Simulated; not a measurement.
**How well does each level of theory give the work function of the (100) face of fcc Cu?**

Reference value: 4.73 ± 0.1 eV (measured, temperature not stated, our sources range from 4.59 to 4.73; as tabulated in Patra et al. (2017), arXiv:1702.08515).

| level (code) | value (eV) | difference (eV) |
|---|---|---|
| LDA | 4.93 | +0.20 |
| PBE | 4.54 | -0.19 |
| PBEsol | 4.68 | -0.050 |
| r²SCAN | 4.56 | -0.17 |
| HSE06 | 4.32 | -0.41 |

Once the reference is moved by up to 0.14 eV (a margin picked here for doubts on the reference and the settings, and for temperature and zero-point motion) and values within 0.033 eV count as equal, the nearest can be PBEsol (-0.050 eV), r²SCAN (-0.17 eV), PBE (-0.19 eV) or LDA (+0.20 eV).

Computed faces are unreconstructed. HSE06: exact exchange on metals is sensitive to the k mesh and can open a false gap. Values are at the level's own relaxed cell; HSE06 at the r²SCAN cell. The program's density-functional and Hartree–Fock values are scalar-relativistic unless marked +SOC, with PAW data made under PBE.

Differences are worked out from the printed values.

The program is a first-principles code.
